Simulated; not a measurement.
**BH₂+ (triplet): the correlation ladder, aug-cc-pVTZ**

How much of the correlation energy of BH₂+ (triplet) does each wave-function method recover here?

Method: aug-cc-pVTZ, core rule «outside noble gas», up to 1 orbitals frozen; program: unnamed code, Gaussian basis.

To be run: UHF; CCSD(T) on ROHF; CCSD(T) on UHF; BCCD(T) on ROHF; CCSDT(Q) on ROHF; CCSDT(Q) on UHF; CASSCF and MRCISD+Q, 4 electrons in 6 orbitals; CASSCF and NEVPT2, 4 electrons in 6 orbitals; Full CI.

19 further runs of the same task are left out: 2 for a known fault of the program, 5 that didn't finish, 12 set aside as unsound or not needed.

### Step 1. The system

The geometry is a PBE0/def2-TZVP stationary point (not a proven minimum).

3 atoms, charge 1, spin multiplicity 3.

Atoms are counted from 1 here; the program's logs count them from 0.

Bond lengths: B1–H2 1.291 Å, B1–H3 1.291 Å. Angles: H2–B1–H3 66.8°.

In the tables R marks a restricted open-shell determinant and U an unrestricted one; 'valence' is the active space of 4 electrons in 6 orbitals; energies count from the table's Hartree-Fock row.

### Step 2. UHF

in.yaml

```yaml
crystal:
  periodic: [false, false, false]
  atoms:
    - {symbol: B, position_ang: [0.000000, 0.000000, -0.169375]}
    - {symbol: H, position_ang: [0.000000, 0.710556, 0.908347]}
    - {symbol: H, position_ang: [0.000000, -0.710556, 0.908347]}
basis:
  gaussian: {orbitals: aug-cc-pVTZ}
total_charge: 1
magnetization: {spin_polarized: true, initial_magnetization: 2}
hamiltonian: {xc: hf}
output: {orbitals: {seedname: orbitals}}
```

Started as:

```
$ dft run in.yaml --threads 1 --pin off --events-out ev --progress --plain --max-ram 2393MiB
```

The log of the run:

```text
Functional definition: HF
  name "HF"
  cite "Fock, Z. Phys. 61, 126 (1930) doi:10.1007/BF01340294"
  parent pbe
  exchange = exact_x
  correlation = 0
404 factors; their error is unknown
mean field evaluation 1: about -688.8140 eV, gradient 7.5e0 eV
mean field evaluation 2: about -689.4213 eV, gradient 2.9e0 eV
mean field evaluation 4: about -689.5768 eV, gradient 2.9e-1 eV
mean field evaluation 8: about -689.5824 eV, gradient 3.4e-4 eV
mean field -689.58243435 eV, -25.3416870466 hartree, gradient 2.1e-5 eV, S^2 2.008856; 0 other end points of the search recorded, 0 dependent functions left out
reference -689.58243435 eV, -25.3416870466 hartree; 4, 2 occupied and 88, 90 virtual orbitals, 404 factors
Total energy: -689.58243435 eV, -25.3416870466 hartree
```

Run time: 0.24 s. Hardware: 1 thread of Arm Neoverse V1, shared host.

From the report: ⟨S²⟩ of the determinant 2.009 (pure triplet: 2.00).

### Step 3. CCSD(T) on ROHF

in.yaml, as its differences from that of step 2:

```diff
@@ -9,4 +9,4 @@
 total_charge: 1
-magnetization: {spin_polarized: true, initial_magnetization: 2}
-hamiltonian: {xc: hf}
-output: {orbitals: {seedname: orbitals}}
+magnetization: {spin_polarized: false, initial_magnetization: 2}
+correlation: {method: ccsd_t, electrons: outside_noble_gas}
+output: {forces: true}
```

Launched as before.

The log of the run, shortened:

```text
Functional definition: HF
  name "HF"
  cite "Fock, Z. Phys. 61, 126 (1930) doi:10.1007/BF01340294"
  parent pbe
[...]
522 factors; integrals over basis functions are off by at most 8.1e-4 eV
[...]
mean field -689.47426665 eV, -25.3377119570 hartree, gradient 1.1e-6 eV, S^2 2.000000; 0 other end points of the search recorded, 0 dependent functions left out
1 core orbitals not correlated: weight in the atoms' cores, before any rotation towards them, 1.000 or more for the frozen orbitals, at most 0.000 for the correlated occupied ones
reference -689.47426665 eV, -25.3377119570 hartree; 3, 1 occupied and 88, 90 virtual orbitals, 522 factors
second order -1.51688295 eV of doubles, -0.06660407 eV of singles
cycle   1  -1.84915154 eV  change   -2.6e-1 eV  update   4.0e-2
[...]
cycle  10  -1.98259277 eV  change   -2.8e-7 eV  update   8.5e-7
perturbative correction -0.04294174 eV, -0.0015780798 hartree
[...]
Total energy: -691.49980116 eV, -25.4121489772 hartree
Atom 0 at     0.000000     0.000000    -0.169375 Å, force    -0.000000     0.000000     0.059637 eV/Å
Atom 1 at     0.000000     0.710556     0.908347 Å, force    -0.000000     0.024875    -0.029818 eV/Å
Atom 2 at     0.000000    -0.710556     0.908347 Å, force     0.000000    -0.024875    -0.029818 eV/Å
Dipole moment:     0.000000    -0.000000     0.180081 e Å
```

Run time: 17 s. Hardware: 1 thread of Arm Neoverse V1, shared host; peak memory 0.76 GiB.

From the report: correlation -2.0255 eV; T1 0.022; largest double amplitude 0.06.

### Step 4. CCSD(T) on UHF

in.yaml, as its differences from that of step 3:

```diff
@@ -9,3 +9,3 @@
 total_charge: 1
-magnetization: {spin_polarized: false, initial_magnetization: 2}
+magnetization: {spin_polarized: true, initial_magnetization: 2}
 correlation: {method: ccsd_t, electrons: outside_noble_gas}
```

Same command.

The log of the run, shortened:

```text
Functional definition: HF
  name "HF"
  cite "Fock, Z. Phys. 61, 126 (1930) doi:10.1007/BF01340294"
  parent pbe
[...]
522 factors; integrals over basis functions are off by at most 8.1e-4 eV
[...]
mean field -689.58244709 eV, -25.3416875148 hartree, gradient 9.0e-7 eV, S^2 2.008856; 1 other end points of the search recorded, 0 dependent functions left out
determinant -689.58244709 eV, -25.3416875148 hartree, with singles and doubles -691.51143841 eV, -25.4125766383 hartree
determinant -686.13565897 eV, -25.2150203876 hartree, with singles and doubles -688.24277051 eV, -25.2924553085 hartree
1 core orbitals not correlated: weight in the atoms' cores, before any rotation towards them, 1.000 or more for the frozen orbitals, at most 0.000 for the correlated occupied ones
reference -689.58244709 eV, -25.3416875148 hartree; 3, 1 occupied and 88, 90 virtual orbitals, 522 factors
second order -1.46650618 eV of doubles, -0.00000000 eV of singles
cycle   1  -1.86371503 eV  change   -1.7e-1 eV  update   1.7e-2
[...]
cycle   9  -1.87747817 eV  change    1.2e-6 eV  update   1.1e-6
perturbative correction -0.04036875 eV, -0.0014835243 hartree
[...]
Total energy: -691.50029401 eV, -25.4121670892 hartree
Atom 0 at     0.000000     0.000000    -0.169375 Å, force     0.000000     0.000000     0.059634 eV/Å
Atom 1 at     0.000000     0.710556     0.908347 Å, force    -0.000000     0.024933    -0.029817 eV/Å
Atom 2 at     0.000000    -0.710556     0.908347 Å, force    -0.000000    -0.024933    -0.029817 eV/Å
Dipole moment:    -0.000000    -0.000000     0.180132 e Å
```

It took 16 s on 1 thread of Arm Neoverse V1, shared host; peak memory 0.76 GiB.

From the report: ⟨S²⟩ of the determinant 2.009 (pure triplet: 2.00); correlation -1.9178 eV; T1 0.015; largest double amplitude 0.06.

### Step 5. BCCD(T) on ROHF

in.yaml, as its differences from that of step 4:

```diff
@@ -9,4 +9,3 @@
 total_charge: 1
-magnetization: {spin_polarized: true, initial_magnetization: 2}
-correlation: {method: ccsd_t, electrons: outside_noble_gas}
-output: {forces: true}
+magnetization: {spin_polarized: false, initial_magnetization: 2}
+correlation: {method: bccd_t, electrons: outside_noble_gas}
```

Launched as before.

The log of the run, shortened:

```text
Functional definition: HF
  name "HF"
  cite "Fock, Z. Phys. 61, 126 (1930) doi:10.1007/BF01340294"
  parent pbe
[...]
522 factors; integrals over basis functions are off by at most 8.1e-4 eV
[...]
mean field -689.47426665 eV, -25.3377119570 hartree, gradient 1.1e-6 eV, S^2 2.000000; 0 other end points of the search recorded, 0 dependent functions left out
1 core orbitals not correlated: weight in the atoms' cores, before any rotation towards them, 1.000 or more for the frozen orbitals, at most 0.000 for the correlated occupied ones
reference -689.47426665 eV, -25.3377119570 hartree; 3, 1 occupied and 88, 90 virtual orbitals, 522 factors
second order -1.51688295 eV of doubles, -0.06660407 eV of singles
cycle   1  -1.85646909 eV  change   -2.7e-1 eV  update   4.0e-2
[...]
cycle   9  -1.98387042 eV  change   -4.3e-6 eV  update   3.7e-6
perturbative correction -0.04176315 eV, -0.0015347675 hartree
Total energy: -691.49990022 eV, -25.4121526177 hartree
```

Run time: 3.3 s. Hardware: 1 thread of Arm Neoverse V1, shared host; peak memory 0.48 GiB.

From the report: correlation -2.0256 eV; largest double amplitude 0.06.

### Step 6. CCSDT(Q) on ROHF

in.yaml, as its differences from that of step 5:

```diff
@@ -10,2 +10,2 @@
 magnetization: {spin_polarized: false, initial_magnetization: 2}
-correlation: {method: bccd_t, electrons: outside_noble_gas}
+correlation: {method: ccsdt_q, electrons: outside_noble_gas}
```

Same command.

The log of the run, shortened:

```text
Functional definition: HF
  name "HF"
  cite "Fock, Z. Phys. 61, 126 (1930) doi:10.1007/BF01340294"
  parent pbe
[...]
1068 factors; integrals over basis functions are off by at most 2.0e-7 eV
[...]
mean field -689.47426762 eV, -25.3377119925 hartree, gradient 1.8e-6 eV, S^2 2.000000; 0 other end points of the search recorded, 0 dependent functions left out
1 core orbitals not correlated: weight in the atoms' cores, before any rotation towards them, 1.000 or more for the frozen orbitals, at most 0.000 for the correlated occupied ones
reference -689.47426762 eV, -25.3377119925 hartree; 3, 1 occupied and 88, 90 virtual orbitals, 1068 factors
second order -1.51688892 eV of doubles, -0.06660412 eV of singles
cycle   1  -1.84914799 eV  change   -2.6e-1 eV  update   4.3e-2
[...]
cycle  12  -2.03681773 eV  change    2.8e-7 eV  update   2.7e-7
perturbative correction -0.00040276 eV, -0.0000148010 hartree
Total energy: -691.51148810 eV, -25.4125784644 hartree
```

Run time: 74 s. Hardware: 1 thread of Arm Neoverse V1, shared host; peak memory 1.2 GiB.

From the report: correlation -2.0372 eV; T1 0.023; largest double amplitude 0.06.

### Step 7. CCSDT(Q) on UHF

in.yaml, as its differences from that of step 6:

```diff
@@ -9,3 +9,3 @@
 total_charge: 1
-magnetization: {spin_polarized: false, initial_magnetization: 2}
+magnetization: {spin_polarized: true, initial_magnetization: 2}
 correlation: {method: ccsdt_q, electrons: outside_noble_gas}
```

The command is unchanged.

The log of the run, shortened:

```text
Functional definition: HF
  name "HF"
  cite "Fock, Z. Phys. 61, 126 (1930) doi:10.1007/BF01340294"
  parent pbe
[...]
1068 factors; integrals over basis functions are off by at most 2.0e-7 eV
[...]
mean field -689.58244812 eV, -25.3416875527 hartree, gradient 1.7e-6 eV, S^2 2.008856; 1 other end points of the search recorded, 0 dependent functions left out
determinant -689.58244812 eV, -25.3416875527 hartree, with singles and doubles -691.51144500 eV, -25.4125768804 hartree
determinant -686.13566008 eV, -25.2150204283 hartree, with singles and doubles -688.24277964 eV, -25.2924556442 hartree
1 core orbitals not correlated: weight in the atoms' cores, before any rotation towards them, 1.000 or more for the frozen orbitals, at most 0.000 for the correlated occupied ones
reference -689.58244812 eV, -25.3416875527 hartree; 3, 1 occupied and 88, 90 virtual orbitals, 1068 factors
second order -1.46651199 eV of doubles, -0.00000000 eV of singles
cycle   1  -1.73354797 eV  change   -2.7e-1 eV  update   4.4e-2
[...]
cycle  12  -1.92903143 eV  change    1.9e-7 eV  update   2.4e-7
perturbative correction -0.00037892 eV, -0.0000139252 hartree
Total energy: -691.51185848 eV, -25.4125920756 hartree
```

It took 73 s on 1 thread of Arm Neoverse V1, shared host; peak memory 1.2 GiB.

From the report: ⟨S²⟩ of the determinant 2.009 (pure triplet: 2.00); correlation -1.9294 eV; T1 0.015; largest double amplitude 0.07.

### Step 8. CASSCF and MRCISD+Q, 4 electrons in 6 orbitals

in.yaml, as its differences from that of step 7:

```diff
@@ -9,3 +9,3 @@
 total_charge: 1
-magnetization: {spin_polarized: true, initial_magnetization: 2}
-correlation: {method: ccsdt_q, electrons: outside_noble_gas}
+magnetization: {spin_polarized: false, initial_magnetization: 2}
+correlation: {method: fic_mrcisd_q, electrons: outside_noble_gas, active_space: {window: {electrons: 4, orbitals: 6}, shells: [{species: B, l: s, shell: 2}, {species: B, l: p, shell: 2}, {species: H, l: s, shell: 1}]}}
```

The command is unchanged.

The log of the run, shortened:

```text
Functional definition: HF
  name "HF"
  cite "Fock, Z. Phys. 61, 126 (1930) doi:10.1007/BF01340294"
  parent pbe
[...]
1068 factors; integrals over basis functions are off by at most 2.0e-7 eV
[...]
mean field -689.47426762 eV, -25.3377119925 hartree, gradient 1.8e-6 eV, S^2 2.000000; 0 other end points of the search recorded, 0 dependent functions left out
reference -689.47426762 eV, -25.3377119925 hartree; 4, 2 occupied and 88, 90 virtual orbitals, 1068 factors
state -690.42433277 eV, -25.3726262430 hartree
contracted CI cycle   1: correlation 0.00000000 eV, 0.0000000000 hartree, residual 9.14e0 eV
contracted CI cycle   2: correlation -0.99933724 eV, -0.0367249661 hartree, residual 2.09e0 eV
contracted CI cycle   3: correlation -1.04868000 eV, -0.0385382792 hartree, residual 4.94e-1 eV
contracted CI cycle   4: correlation -1.05178769 eV, -0.0386524845 hartree, residual 1.53e-1 eV
contracted CI cycle   5: correlation -1.05207999 eV, -0.0386632266 hartree, residual 4.71e-2 eV
contracted CI cycle   6: correlation -1.05210652 eV, -0.0386642014 hartree, residual 1.36e-2 eV
contracted CI cycle   7: correlation -1.05210846 eV, -0.0386642728 hartree, residual 3.32e-3 eV
contracted CI cycle   8: correlation -1.05210857 eV, -0.0386642769 hartree, residual 8.07e-4 eV
state -690.42433277 eV, -25.3726262430 hartree; corrected -691.49701365 eV, -25.4120465383 hartree
Total energy: -691.49701365 eV, -25.4120465383 hartree
Checks for a lower state left out: starts, orbital_swaps
```

Wall time 4.2 s (1 thread of Arm Neoverse V1, shared host); peak memory 0.34 GiB.

From the report: 60 determinants; active occupations 1.96, 1.00, 1.00, 0.02, 0.01, 0.01.

### Step 9. CASSCF and NEVPT2, 4 electrons in 6 orbitals

in.yaml

```yaml
crystal:
  periodic: [false, false, false]
  atoms:
    - {symbol: B, position_ang: [0.000000, 0.000000, -0.169375]}
    - {symbol: H, position_ang: [0.000000, 0.710556, 0.908347]}
    - {symbol: H, position_ang: [0.000000, -0.710556, 0.908347]}
basis:
  gaussian: {orbitals: aug-cc-pVTZ}
total_charge: 1
magnetization: {spin_polarized: false, initial_magnetization: 2}
correlation: {method: sc_nevpt2, electrons: outside_noble_gas, active_space: {window: {electrons: 4, orbitals: 6}, shells: [{species: B, l: s, shell: 2}, {species: B, l: p, shell: 2}, {species: H, l: s, shell: 1}]}}
```

Same command.

The log of the run:

```text
Functional definition: HF
  name "HF"
  cite "Fock, Z. Phys. 61, 126 (1930) doi:10.1007/BF01340294"
  parent pbe
  exchange = exact_x
  correlation = 0
1068 factors; integrals over basis functions are off by at most 2.0e-7 eV
mean field evaluation 1: about -688.7452 eV, gradient 7.1e0 eV
mean field evaluation 2: about -688.7455 eV, gradient 7.1e0 eV
mean field evaluation 4: about -689.4656 eV, gradient 7.2e-1 eV
mean field evaluation 8: about -689.4743 eV, gradient 9.6e-4 eV
mean field -689.47426762 eV, -25.3377119925 hartree, gradient 1.8e-6 eV, S^2 2.000000; 0 other end points of the search recorded, 0 dependent functions left out
reference -689.47426762 eV, -25.3377119925 hartree; 4, 2 occupied and 88, 90 virtual orbitals, 1068 factors
state -690.42433277 eV, -25.3726262430 hartree
state -690.42433277 eV, -25.3726262430 hartree; corrected -691.25374710 eV, -25.4031066573 hartree
Total energy: -691.25374710 eV, -25.4031066573 hartree
Checks for a lower state left out: starts, orbital_swaps
```

It took 2.1 s on 1 thread of Arm Neoverse V1, shared host.

From the report: 60 determinants; active occupations 1.96, 1.00, 1.00, 0.02, 0.01, 0.01.

### Step 10. Full CI

in.yaml

```yaml
crystal:
  periodic: [false, false, false]
  atoms:
    - {symbol: B, position_ang: [0.000000, 0.000000, -0.169375]}
    - {symbol: H, position_ang: [0.000000, 0.710556, 0.908347]}
    - {symbol: H, position_ang: [0.000000, -0.710556, 0.908347]}
basis:
  gaussian: {orbitals: aug-cc-pVTZ}
total_charge: 1
magnetization: {spin_polarized: false, initial_magnetization: 2}
correlation: {method: fci, electrons: outside_noble_gas}
```

The command is unchanged.

The log of the run:

```text
Functional definition: HF
  name "HF"
  cite "Fock, Z. Phys. 61, 126 (1930) doi:10.1007/BF01340294"
  parent pbe
  exchange = exact_x
  correlation = 0
1068 factors; integrals over basis functions are off by at most 2.0e-7 eV
mean field evaluation 1: about -688.7452 eV, gradient 7.1e0 eV
mean field evaluation 2: about -688.7455 eV, gradient 7.1e0 eV
mean field evaluation 4: about -689.4656 eV, gradient 7.2e-1 eV
mean field evaluation 8: about -689.4743 eV, gradient 9.6e-4 eV
mean field -689.47426762 eV, -25.3377119925 hartree, gradient 1.8e-6 eV, S^2 2.000000; 0 other end points of the search recorded, 0 dependent functions left out
mean field evaluation 16: about -689.5806 eV, gradient 2.9e-1 eV
1 core orbitals not correlated: weight in the atoms' cores, before any rotation towards them, 1.000 or more for the frozen orbitals, at most 0.000 for the correlated occupied ones
reference -689.47426762 eV, -25.3377119925 hartree; 3, 1 occupied and 88, 90 virtual orbitals, 1068 factors
state -691.51154031 eV, -25.4125803829 hartree
Total energy: -691.51154031 eV, -25.4125803829 hartree
```

Run time: 69 s. Hardware: 1 thread of Arm Neoverse V1, shared host; peak memory 0.77 GiB.

From the report: 4,238,676 determinants, symmetry B2.

### Step 11. How many determinants matter

Natural occupations of the FCI state about the gap (report; correlated orbitals 1 to 10): 1.945, 0.993, 0.987, 0.020, 0.015, 0.014, 0.007, 0.003, 0.003, 0.003. The count of effectively unpaired electrons, Σ n²(2 − n)², is 2.01; a single determinant of this spin has 2.

### Step 12. The ladder

The yardstick is full CI for this spin, exact in this basis with these frozen cores. Rows without a time come out of other runs: HF, MP2 and CCSD of CCSD(T), CCSDT of CCSDT(Q), CASSCF and MRCISD of the multireference runs. The times of RCCSD(T), UCCSD(T) include forces.

Differences are taken before rounding.

```
          method  energy from the lowest RHF (kJ/mol)  from FCI (kJ/mol)   time
             RHF                                  0.0             +196.6       
             UHF                                -10.4             +186.1       
            RMP2                               -152.8              +43.8       
            UMP2                               -151.9              +44.6       
           RCCSD                               -191.3               +5.3       
           UCCSD                               -191.6               +5.0       
        RCCSD(T)                               -195.4               +1.1   17 s
        UCCSD(T)                               -195.5               +1.1   16 s
         BCCD(T)                               -195.4               +1.1  3.3 s
          RCCSDT                               -196.5                0.0       
          UCCSDT                               -196.6                0.0       
       RCCSDT(Q)                               -196.6                0.0   74 s
       UCCSDT(Q)                               -196.6                0.0   73 s
  CASSCF valence                                -91.7             +104.9       
  NEVPT2 valence                               -171.7              +24.9  2.1 s
  MRCISD valence                               -193.2               +3.4       
MRCISD+Q valence                               -195.2               +1.4  4.2 s
             FCI                               -196.6                  0   69 s
```

Among the levels timed on like hardware and quicker than the yardstick, those that no quicker one beats, quickest first: NEVPT2 valence (2.1 s, +24.9 kJ/mol); BCCD(T) (3.3 s, +1.1 kJ/mol); UCCSD(T) (16 s, +1.1 kJ/mol).

### Step 13. Summary of results

```
                         quantity                                                                                                value
         FCI below the RHF energy                                                                                           -2.0373 eV
                    RMP2 from FCI                                                                                         +43.8 kJ/mol
                    UMP2 from FCI                                                                                         +44.6 kJ/mol
                   RCCSD from FCI                                                                                          +5.3 kJ/mol
                RCCSD(T) from FCI                                                                                          +1.1 kJ/mol
                UCCSD(T) from FCI                                                                                          +1.1 kJ/mol
               RCCSDT(Q) from FCI                                                                                           0.0 kJ/mol
               UCCSDT(Q) from FCI                                                                                           0.0 kJ/mol
          NEVPT2 valence from FCI                                                                                         +24.9 kJ/mol
        MRCISD+Q valence from FCI                                                                                          +1.4 kJ/mol
levels within 1 kcal/mol (43 meV)  RCCSD(T), UCCSD(T), BCCD(T), RCCSDT, UCCSDT, RCCSDT(Q), UCCSDT(Q), MRCISD valence, MRCISD+Q valence
                    T1 diagnostic                                                                                                0.022
   effectively unpaired electrons                                                                                                 2.01
```

In words: RCCSD(T) misses by +1.1 kJ/mol, 0.6 % of the correlation energy. One determinant dominates. Of the multireference levels listed MRCISD+Q valence comes nearest in total energy (+1.4 kJ/mol), which doesn't show that its space is the better one. These misses are within one basis, not against nature; the frozen cores of restricted and unrestricted runs differ, which can shift their rows.

UCCSD(T) reaches 1.1 kJ/mol from the reference in 16 s, where FCI took 69 s; the quickest level in the cost chart, NEVPT2 valence, takes 2.1 s and misses by 24.9 kJ/mol.
